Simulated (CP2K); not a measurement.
# CH3N (methanimine) at PM6

Aim: the energy change on altering one bond length of CH3N (methanimine) at PM6, from 2 runs. 

Program for the calculation: CP2K 2026.2.

3 further runs of the same task are left out: 3 that didn't finish.

**What was measured.**

NIST CCCBDB quotes, for the gas: dipole moment 2 D.

The results are compared with them further down.

## 1. Starting point

CH3N: 5 atoms, total charge 0, spin state singlet. As SMILES, `C=N`. The shape is that of a PBE0-D4/def2-TZVP optimisation.

Bond lengths: C1–N2 1.260 Å, C1–H3 1.096 Å, C1–H4 1.092 Å, N2–H5 1.021 Å. Angles: C1–N2–H5 111.0°, N2–C1–H3 124.9°, N2–C1–H4 118.8°, H3–C1–H4 116.2°.

## 2. A single-point energy at PM6

File molecule.pdb:

```
HETATM    1 C    MOL A   1      -0.037  -0.386   0.038  1.00  0.00           C
HETATM    2 N    MOL A   1       0.623   0.654  -0.226  1.00  0.00           N
HETATM    3 H    MOL A   1      -1.090  -0.401   0.343  1.00  0.00           H
HETATM    4 H    MOL A   1       0.458  -1.357  -0.036  1.00  0.00           H
HETATM    5 H    MOL A   1       0.047   1.490  -0.119  1.00  0.00           H
END
```

File run.inp:

```
&GLOBAL
  PROJECT_NAME run
  RUN_TYPE ENERGY
  PRINT_LEVEL MEDIUM
&END

&FORCE_EVAL
  METHOD QUICKSTEP
  &DFT
    ! Quickstep
    &QS
      METHOD PM6
      EPS_DEFAULT 1.0E-10
      &SE
        &COULOMB
          CUTOFF [angstrom] 50
          RC_RANGE [angstrom] 0
        &END
        &EXCHANGE
          CUTOFF [angstrom] 50
          RC_RANGE [angstrom] 0
        &END
      &END
    &END
    &POISSON
      PERIODIC NONE
      POISSON_SOLVER ANALYTIC
    &END
    &SCF
      SCF_GUESS ATOMIC
      EPS_SCF 1.0E-06
      MAX_SCF 100
      ADDED_MOS 2
      &DIAGONALIZATION
        ALGORITHM STANDARD
      &END
      &MIXING
        METHOD DIRECT_P_MIXING
        ALPHA 0.4
      &END
    &END
    ! extra output
    &PRINT
      &MOMENTS
        PERIODIC F
        REFERENCE COM
        MAX_MOMENT 1
      &END
      &MO ON
        ENERGIES T
        OCCUPATION_NUMBERS T
        NDIGITS 6
        &EACH
          QS_SCF 0
        &END
        ADD_LAST NUMERIC
      &END
      &HIRSHFELD OFF
      &END
    &END
  &END
  ! structure
  &SUBSYS
    &CELL
      ABC 9.7 10.8 8.6
      PERIODIC NONE
    &END
    &TOPOLOGY
      COORD_FILE_NAME molecule.pdb
      COORD_FILE_FORMAT PDB
      CONN_FILE_FORMAT OFF
      &CENTER_COORDINATES
      &END
    &END
  &END
&END
```

Launch:

```bash
$ OMP_NUM_THREADS=1 cp2k.psmp -i run.inp -o run.out
```

Output:

```text
CP2K| version string:                                       CP2K version 2026.2
[...]
 GLOBAL| Method name                                                        CP2K
[...]
 GLOBAL| Run type                                                         ENERGY
[...]
                             - Atoms:                                          5
[...]
                             - Spherical basis functions:                     11
[...]
 Number of electrons:                                                         12
[...]
     1 P_Mix/Diag. 0.40E+00    0.0     0.84720747        -9.1414025249 -9.14E+00
[...]
    15 DIIS/Diag.  0.14E-06    0.0     0.00000021       -12.5577801614 -9.02E-12
  *** SCF run converged in    15 steps ***
  Core-core repulsion energy [eV]:                            429.35535758099087
  Core Hamiltonian energy [eV]:                              -545.20402802805359
  Two-electron integral energy [eV]:                         -451.73181182468943
  Electronic energy [eV]:                                    -771.06993394039830
  Total energy [eV]:                                         -341.71457635940743
  Atomic reference energy [eV]:                               342.98260221736979
  Heat of formation [kcal/mol]:                                29.24137326641367
[...]
 SE_DIPOLE| Moment [Debye]          2.20851558       0.51297202      -0.67365444
 SE_DIPOLE| Derivative [a.u.]       0.00000000       0.00000000       0.00000000
 ENERGY| Total FORCE_EVAL ( QS ) energy [hartree]            -12.557780161447942
[...]
```

Wall time 0.26 s (1 thread of Arm Neoverse V1, shared host).

## 3. The distorted shape at the same level

File molecule.pdb:

```
HETATM    1 C    MOL A   1      -0.235  -0.699   0.117  1.00  0.00           C
HETATM    2 N    MOL A   1       0.623   0.654  -0.226  1.00  0.00           N
HETATM    3 H    MOL A   1      -1.288  -0.713   0.422  1.00  0.00           H
HETATM    4 H    MOL A   1       0.259  -1.669   0.043  1.00  0.00           H
HETATM    5 H    MOL A   1       0.047   1.490  -0.119  1.00  0.00           H
END
```

File mol.inp:

```
&FORCE_EVAL
  METHOD Quickstep
  &DFT
    &QS
      METHOD PM6
      EPS_DEFAULT 1.0E-10
      &SE
        &COULOMB
          CUTOFF [angstrom] 50
          RC_RANGE [angstrom] 0
        &END
        &EXCHANGE
          CUTOFF [angstrom] 50
          RC_RANGE [angstrom] 0
        &END
      &END
    &END
    &POISSON
      PERIODIC NONE
      POISSON_SOLVER ANALYTIC
    &END
    &SCF
      SCF_GUESS ATOMIC
      EPS_SCF 1.0E-06
      MAX_SCF 100
      ADDED_MOS 2
      &DIAGONALIZATION
        ALGORITHM STANDARD
      &END
      &MIXING
        METHOD DIRECT_P_MIXING
        ALPHA 0.4
      &END
    &END
    &PRINT
      &MOMENTS
        PERIODIC F
        REFERENCE COM
        MAX_MOMENT 1
      &END
      &MO ON
        ENERGIES T
        OCCUPATION_NUMBERS T
        NDIGITS 6
        &EACH
          QS_SCF 0
        &END
        ADD_LAST NUMERIC
      &END
      &HIRSHFELD OFF
      &END
    &END
  &END
  &SUBSYS
    &CELL
      ABC 9.9 11.2 8.6
      PERIODIC NONE
    &END
    &TOPOLOGY
      COORD_FILE_NAME molecule.pdb
      COORD_FILE_FORMAT PDB
      CONN_FILE_FORMAT OFF
      &CENTER_COORDINATES
      &END
    &END
  &END
&END

&GLOBAL
  PROJECT mol
  RUN_TYPE ENERGY
  PRINT_LEVEL MEDIUM
&END
```

Launch:

```bash
$ OMP_NUM_THREADS=1 cp2k.psmp mol.inp > mol.out
```

Output:

```text
CP2K| version string:                                       CP2K version 2026.2
[...]
 GLOBAL| Method name                                                        CP2K
[...]
 GLOBAL| Run type                                                         ENERGY
[...]
                             - Atoms:                                          5
[...]
                             - Spherical basis functions:                     11
[...]
 Number of electrons:                                                         12
[...]
     1 P_Mix/Diag. 0.40E+00    0.0     0.74034894        -9.4027013734 -9.40E+00
[...]
    16 DIIS/Diag.  0.13E-06    0.0     0.00000066       -12.4572902899 -8.89E-12
  *** SCF run converged in    16 steps ***
  Core-core repulsion energy [eV]:                            384.23808881240637
  Core Hamiltonian energy [eV]:                              -537.19222383628710
  Two-electron integral energy [eV]:                         -372.05194573540939
  Electronic energy [eV]:                                    -723.21819670399179
  Total energy [eV]:                                         -338.98010789158542
  Atomic reference energy [eV]:                               342.98260221736979
  Heat of formation [kcal/mol]:                                92.29971915954448
[...]
 SE_DIPOLE| Moment [Debye]          2.69181505       1.05182034      -0.85081484
 SE_DIPOLE| Derivative [a.u.]       0.00000000       0.00000000       0.00000000
 ENERGY| Total FORCE_EVAL ( QS ) energy [hartree]            -12.457290289920765
[...]
```

Run time: 0.26 s. Hardware: 1 thread of Arm Neoverse V1, shared host.

## 4. Summary of results

At PM6:

| quantity | value |
| --- | --- |
| first shape: total energy | -12.55778 Eh |
| first shape: dipole moment | 2.37 D |
| first shape: HOMO energy | -10.34 eV |
| first shape: LUMO energy | 0.79 eV |
| first shape: HOMO–LUMO gap | 11.13 eV |
| first shape: heat of formation | 29.2 kcal/mol |
| distorted shape: total energy | -12.45729 Eh |
| distorted shape: dipole moment | 3.01 D |
| distorted shape: HOMO energy | -10.25 eV |
| distorted shape: LUMO energy | -0.80 eV |
| distorted shape: HOMO–LUMO gap | 9.45 eV |
| distorted shape: heat of formation | 92.3 kcal/mol |
| energy change with the C1–N2 bond stretched from 1.260 to 1.638 Å | 2.734 eV |

With the C1–N2 bond stretched from 1.260 to 1.638 Å the energy rises by 2.73 eV (63 kcal/mol). The first shape isn't relaxed at this level, so the change isn't measured from a minimum. The measured dipole moment is 2.00 D (NIST CCCBDB); the computed value is 0.37 D (18 %) too high.
